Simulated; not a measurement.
Mg2Si (fluorite or antifluorite type, Fm-3m), DFT-PBE with PAW potentials, all energies at zero smearing, with the estimated change up to a 700 eV cutoff added, with one set of potentials and settings (totals compare only within such a set). Cell of 3 atoms (2 Mg, 1 Si): -4483.891 eV.

| element | reference phase | E (eV/atom) |
|---|---|---|
| Mg | P6_3/mmc, 2 atoms in the cell | -1923.8026 |
| Si | Fd-3m, 2 atoms in the cell | -635.8096 |

Formation energy per atom, worked out: (-4483.891 − 2×(-1923.8026) − 1×(-635.8096))/3 = -0.159 eV/atom (-15 kJ per mol of atoms), at 0 K, without zero-point energy or fitted corrections.

Measured, for comparison: ΔH_f (eV/atom) -0.27 [room temperature; 298 K; as given in Amanda Wang, Ryan Kingsbury, Matthew McDermott et al., Scientific Reports (2021), doi:10.1038/s41598-021-94550-5] against -0.16. The calculation is for a static lattice.

Symmetry was held in the PBE relaxation; phonons on a q-mesh show no instability. The references are the lowest solids computed at this level, not always the standard phases.

Potentials: the later of the program's two PAW sets.
